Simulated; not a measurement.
# Si2H3 (quartet): one geometry, many settings, part 2 of 2

Gaussian basis; the settings change from run to run. Earlier steps stand in the parts before.

## (7) NEVPT4(SD)(3,8)/6-31G

in.yaml

```yaml
crystal:
  periodic: [false, false, false]
  atoms:
    - {symbol: Si, position_ang: [0.005068, 0.000000, 1.096519]}
    - {symbol: Si, position_ang: [0.007092, 0.000000, -1.271468]}
    - {symbol: H, position_ang: [0.568683, 1.206193, 1.768182]}
    - {symbol: H, position_ang: [-1.476221, -0.000005, 1.338443]}
    - {symbol: H, position_ang: [0.568691, -1.206189, 1.768182]}
basis:
  gaussian: {orbitals: 6-31G}
magnetization: {spin_polarized: false, initial_magnetization: 3}
correlation: {method: fic_nevpt4_sd, electrons: outside_noble_gas, active_space: {window: {electrons: 3, orbitals: 8}}}
```

The run is started by

```bash
dft run in.yaml --threads 1 --pin off --events-out ev --progress --plain --max-ram 2393MiB
```

Log:

```text
Functional definition: HF
  name "HF"
  cite "Fock, Z. Phys. 61, 126 (1930) doi:10.1007/BF01340294"
  parent pbe
  exchange = exact_x
  correlation = 0
376 factors; integrals over basis functions are off by at most 1.9e-4 eV
mean field evaluation 1: about -15765.6902 eV, gradient 8.8e0 eV
mean field evaluation 2: about -15765.6947 eV, gradient 8.8e0 eV
mean field evaluation 4: about -15766.7660 eV, gradient 1.2e0 eV
mean field evaluation 8: about -15766.8448 eV, gradient 2.1e-3 eV
mean field -15766.84480043 eV, -579.4208592647 hartree, gradient 3.1e-6 eV, S^2 3.750000; 0 other end points of the search recorded, 0 dependent functions left out
reference -15766.84480043 eV, -579.4208592647 hartree; 17, 14 occupied and 15, 18 virtual orbitals, 376 factors
state -15766.94899526 eV, -579.4246883540 hartree
state -15766.94899526 eV, -579.4246883540 hartree; corrected -15769.51102512 eV, -579.5188412147 hartree
Total energy: -15769.51102512 eV, -579.5188412147 hartree
```

Wall time 2.6 s (1 thread of Arm Neoverse V2, shared host).

From the report: 31 determinants; active occupations 1.00, 1.00, 1.00, 0.00, 0.00, 0.00, 0.00, 0.00.

## (8) CCSD(T) on ROHF/def2-mTZVP

Edit in.yaml of step 7 so:

```diff
@@ -9,4 +9,5 @@
 basis:
-  gaussian: {orbitals: 6-31G}
+  gaussian: {orbitals: def2-mTZVP}
 magnetization: {spin_polarized: false, initial_magnetization: 3}
-correlation: {method: fic_nevpt4_sd, electrons: outside_noble_gas, active_space: {window: {electrons: 3, orbitals: 8}}}
+correlation: {method: ccsd_t, electrons: outside_noble_gas}
+output: {forces: true}
```

Same command.

Log:

```text
Functional definition: HF
  name "HF"
  cite "Fock, Z. Phys. 61, 126 (1930) doi:10.1007/BF01340294"
  parent pbe
  exchange = exact_x
  correlation = 0
473 factors; integrals over basis functions are off by at most 7.4e-4 eV
mean field evaluation 1: about -15767.7465 eV, gradient 1.0e1 eV
mean field evaluation 2: about -15767.7478 eV, gradient 1.0e1 eV
mean field evaluation 4: about -15769.1284 eV, gradient 1.4e0 eV
mean field evaluation 8: about -15769.2139 eV, gradient 9.8e-5 eV
mean field evaluation 16: about -15769.2053 eV, gradient 4.0e-1 eV
mean field -15769.21382167 eV, -579.5079191892 hartree, gradient 6.1e-6 eV, S^2 3.750000; 0 other end points of the search recorded, 0 dependent functions left out
10 core orbitals not correlated: weight in the atoms' cores, before any rotation towards them, 1.000 or more for the frozen orbitals, at most 0.000 for the correlated occupied ones
reference -15769.21382167 eV, -579.5079191892 hartree; 7, 4 occupied and 36, 39 virtual orbitals, 473 factors
second order -3.23151784 eV of doubles, -0.01984723 eV of singles
cycle   1  -3.84255321 eV  change   -5.9e-1 eV  update   7.1e-2
cycle   2  -4.12012869 eV  change   -2.8e-1 eV  update   3.3e-2
cycle   3  -4.14845152 eV  change   -2.8e-2 eV  update   1.4e-2
cycle   4  -4.15139276 eV  change   -2.9e-3 eV  update   6.1e-3
cycle   5  -4.15240824 eV  change   -1.0e-3 eV  update   2.2e-3
cycle   6  -4.15239020 eV  change    1.8e-5 eV  update   6.2e-4
cycle   7  -4.15268557 eV  change   -3.0e-4 eV  update   2.2e-4
cycle   8  -4.15275257 eV  change   -6.7e-5 eV  update   8.8e-5
cycle   9  -4.15270968 eV  change    4.3e-5 eV  update   3.4e-5
cycle  10  -4.15271614 eV  change   -6.5e-6 eV  update   1.4e-5
cycle  11  -4.15271429 eV  change    1.8e-6 eV  update   5.4e-6
cycle  12  -4.15271558 eV  change   -1.3e-6 eV  update   2.2e-6
cycle  13  -4.15271402 eV  change    1.6e-6 eV  update   8.8e-7
perturbative correction -0.12884422 eV, -0.0047349377 hartree
the calculation of the forces begins
Total energy: -15773.49537990 eV, -579.6652635522 hartree
Atom 0 at     0.005068     0.000000     1.096519 Å, force    -0.806633    -0.000003     0.276134 eV/Å
Atom 1 at     0.007092     0.000000    -1.271468 Å, force     0.317302     0.000001     0.196218 eV/Å
Atom 2 at     0.568683     1.206193     1.768182 Å, force     0.142168     0.017220    -0.296073 eV/Å
Atom 3 at    -1.476221    -0.000005     1.338443 Å, force     0.204995     0.000001     0.119794 eV/Å
Atom 4 at     0.568691    -1.206189     1.768182 Å, force     0.142168    -0.017219    -0.296073 eV/Å
Dipole moment:     0.036372     0.000000     0.154166 e Å
```

Wall time 3.5 s (1 thread of Arm Neoverse V2, shared host).

From the report: correlation -4.2816 eV; T1 0.027; largest double amplitude 0.05.

## (9) BCCD(T)/STO-3G

Edit in.yaml of step 8 so:

```diff
@@ -9,5 +9,6 @@
 basis:
-  gaussian: {orbitals: def2-mTZVP}
-magnetization: {spin_polarized: false, initial_magnetization: 3}
-correlation: {method: ccsd_t, electrons: outside_noble_gas}
+  gaussian: {orbitals: STO-3G}
+magnetization: {spin_polarized: true, initial_magnetization: 3}
+hamiltonian: {xc: {name: r2SCAN}}
+correlation: {method: bccd_t, electrons: outside_noble_gas}
 output: {forces: true}
```

Launched as before.

Log:

```text
Functional definition: r2SCAN
  name "r2SCAN"
  cite "Furness, Kaplan, Ning, Perdew & Sun, J. Phys. Chem. Lett. 11, 8208 (2020) doi:10.1021/acs.jpclett.0c02405"
  cite "Furness, Kaplan, Ning, Perdew & Sun, J. Phys. Chem. Lett. 11, 9248 (2020) doi:10.1021/acs.jpclett.0c03077"
  parent r2scan
  parameter k0 = 0.174
  parameter k1 = 0.065
  parameter a1 = 4.9479
  exchange = r2scan_x(k0 = k0, k1 = k1, a1 = a1)
  correlation = r2scan_c
227 factors; integrals over basis functions are off by at most 3.5e-5 eV
mean field evaluation 1: about -15613.1318 eV, gradient 1.2e1 eV
mean field evaluation 2: about -15613.1186 eV, gradient 1.2e1 eV
mean field evaluation 4: about -15614.3875 eV, gradient 7.9e-1 eV
mean field evaluation 8: about -15614.3972 eV, gradient 8.1e-3 eV
mean field evaluation 16: about -15614.3972 eV, gradient 2.1e-6 eV
mean field -15614.39721756 eV, -573.8185139268 hartree, gradient 2.1e-6 eV, S^2 3.750106; 0 other end points of the search recorded, 0 dependent functions left out
10 core orbitals not correlated: weight in the atoms' cores, before any rotation towards them, 0.999 or more for the frozen orbitals, at most 0.000 for the correlated occupied ones
reference -15586.41391352 eV, -572.7901464709 hartree; 7, 4 occupied and 4, 7 virtual orbitals, 227 factors
second order -1.39924502 eV of doubles, -0.10824827 eV of singles
cycle   1  -1.92916333 eV  change   -4.2e-1 eV  update   6.2e-2
cycle   2  -2.17236431 eV  change   -2.4e-1 eV  update   2.5e-2
cycle   3  -2.19077135 eV  change   -1.8e-2 eV  update   6.2e-3
cycle   4  -2.19086347 eV  change   -9.2e-5 eV  update   2.7e-3
cycle   5  -2.19019444 eV  change    6.7e-4 eV  update   1.1e-3
cycle   6  -2.18973008 eV  change    4.6e-4 eV  update   4.2e-4
cycle   7  -2.18978990 eV  change   -6.0e-5 eV  update   7.4e-5
cycle   8  -2.18978079 eV  change    9.1e-6 eV  update   2.6e-5
cycle   9  -2.18977293 eV  change    7.9e-6 eV  update   7.9e-6
cycle  10  -2.18977480 eV  change   -1.9e-6 eV  update   2.1e-6
perturbative correction -0.01688115 eV, -0.0006203709 hartree
the calculation of the forces begins
Total energy: -15588.62056947 eV, -572.8712395815 hartree
Atom 0 at     0.005068     0.000000     1.096519 Å, force    -1.056709    -0.000004    -0.786121 eV/Å
Atom 1 at     0.007092     0.000000    -1.271468 Å, force     0.411069     0.000001     1.593034 eV/Å
Atom 2 at     0.568683     1.206193     1.768182 Å, force    -0.240929    -0.719483    -0.543492 eV/Å
Atom 3 at    -1.476221    -0.000005     1.338443 Å, force     1.127503     0.000004     0.280072 eV/Å
Atom 4 at     0.568691    -1.206189     1.768182 Å, force    -0.240934     0.719482    -0.543492 eV/Å
Dipole moment:     0.053558     0.000000    -0.181704 e Å
```

Run time: 3.2 s. Hardware: 1 thread of Arm Neoverse V2, shared host.

From the report: ⟨S²⟩ of the determinant 3.750 (pure quartet: 3.75); correlation -2.2067 eV; largest double amplitude 0.10.

## (10) BCCD(T)/6-31G*

Edit in.yaml of step 9 so:

```diff
@@ -9,5 +9,5 @@
 basis:
-  gaussian: {orbitals: STO-3G}
+  gaussian: {orbitals: "6-31G*"}
 magnetization: {spin_polarized: true, initial_magnetization: 3}
-hamiltonian: {xc: {name: r2SCAN}}
+hamiltonian: {xc: {name: B3LYP}, pseudopotentials: {relativity: none}}
 correlation: {method: bccd_t, electrons: outside_noble_gas}
```

Launched as before.

Log:

```text
Functional definition: B3LYP
  name "B3LYP"
  cite "Stephens, Devlin, Chabalowski & Frisch, J. Phys. Chem. 98, 11623 (1994) doi:10.1021/j100096a001"
  cite "Becke, Phys. Rev. A 38, 3098 (1988) doi:10.1103/PhysRevA.38.3098"
  cite "Lee, Yang & Parr, Phys. Rev. B 37, 785 (1988) doi:10.1103/PhysRevB.37.785"
  cite "Vosko, Wilk & Nusair, Can. J. Phys. 58, 1200 (1980) doi:10.1139/p80-159"
  parameter a0 = 0.2
  parameter ax = 0.72
  parameter ac = 0.81
  exchange = (1 - a0 - ax)*slater_x + ax*b88_x + a0*exact_x
  correlation = (1 - ac)*vwn_rpa_c + ac*lyp_c
426 factors; integrals over basis functions are off by at most 9.7e-4 eV
mean field evaluation 1: about -15799.7593 eV, gradient 5.9e0 eV
mean field evaluation 2: about -15799.8548 eV, gradient 5.7e0 eV
mean field evaluation 4: about -15800.2083 eV, gradient 1.5e0 eV
mean field evaluation 8: about -15800.2320 eV, gradient 3.1e-2 eV
mean field evaluation 16: about -15800.2320 eV, gradient 2.6e-5 eV
mean field -15800.23201958 eV, -580.6478169376 hartree, gradient 6.0e-6 eV, S^2 3.751124; 0 other end points of the search recorded, 0 dependent functions left out
10 core orbitals not correlated: weight in the atoms' cores, before any rotation towards them, 1.000 or more for the frozen orbitals, at most 0.000 for the correlated occupied ones
reference -15767.88023960 eV, -579.4589109523 hartree; 7, 4 occupied and 27, 30 virtual orbitals, 426 factors
second order -3.54965503 eV of doubles, -0.20123309 eV of singles
cycle   1  -4.31016562 eV  change   -5.6e-1 eV  update   6.3e-2
cycle   2  -4.50571074 eV  change   -2.0e-1 eV  update   2.1e-2
cycle   3  -4.53029040 eV  change   -2.5e-2 eV  update   6.6e-3
cycle   4  -4.52988744 eV  change    4.0e-4 eV  update   2.7e-3
cycle   5  -4.52869694 eV  change    1.2e-3 eV  update   1.2e-3
cycle   6  -4.52818402 eV  change    5.1e-4 eV  update   5.2e-4
cycle   7  -4.52798504 eV  change    2.0e-4 eV  update   2.3e-4
cycle   8  -4.52796435 eV  change    2.1e-5 eV  update   6.9e-5
cycle   9  -4.52795319 eV  change    1.1e-5 eV  update   2.2e-5
cycle  10  -4.52794802 eV  change    5.2e-6 eV  update   8.8e-6
cycle  11  -4.52794673 eV  change    1.3e-6 eV  update   3.3e-6
perturbative correction -0.12679913 eV, -0.0046597822 hartree
the calculation of the forces begins
Total energy: -15772.53498546 eV, -579.6299697075 hartree
Atom 0 at     0.005068     0.000000     1.096519 Å, force    -0.802460    -0.000003     0.233706 eV/Å
Atom 1 at     0.007092     0.000000    -1.271468 Å, force     0.314193     0.000001     0.171853 eV/Å
Atom 2 at     0.568683     1.206193     1.768182 Å, force     0.175070     0.086744    -0.263217 eV/Å
Atom 3 at    -1.476221    -0.000005     1.338443 Å, force     0.138126     0.000000     0.120875 eV/Å
Atom 4 at     0.568691    -1.206189     1.768182 Å, force     0.175071    -0.086742    -0.263217 eV/Å
Dipole moment:     0.032058     0.000000     0.177749 e Å
```

Run time: 4.7 s. Hardware: 1 thread of Arm Neoverse V2, shared host.

From the report: ⟨S²⟩ of the determinant 3.751 (pure quartet: 3.75); correlation -4.6547 eV; largest double amplitude 0.05.

## (11) The runs in one table

```tsv
level	correlated	functions	energy (eV)	time
CCSD on UHF/STO-3G	valence	21	-15588.7040	0.21 s
BCCD on ROHF/STO-3G (beside a point charge)	all	21	-15588.8104	0.33 s
HF/STO-3G		21	-15586.6688	0.12 s
CCSD on ROHF/6-31G*	outside noble gas	44	-15772.5290	1.5 s
CASSCF(5,4)/6-31G		32	-15766.8450	0.93 s
NEVPT4(SD)(3,8)/6-31G	outside noble gas	32	-15769.5110	2.6 s
CCSD(T) on ROHF/def2-mTZVP	outside noble gas	53	-15773.4954	3.5 s
BCCD(T)/STO-3G (on r2SCAN orbitals)	outside noble gas	21	-15588.6206	3.2 s
BCCD(T)/6-31G* (on B3LYP orbitals)	outside noble gas	44	-15772.5350	4.7 s
```

## (12) Summary of results

What follows sums up all 2 parts.

| quantity | value |
| --- | --- |
| runs | 9 |
| quickest | HF/STO-3G, 0.12 s |
| slowest | BCCD(T)/6-31G* (on B3LYP orbitals), 4.7 s |

**Reading.** Total energies in different bases, with other cores or another treatment of relativity can't be set against each other. BCCD(T)/6-31G* (on B3LYP orbitals) took 39 times as long as HF/STO-3G; the jobs differ in more than the method.
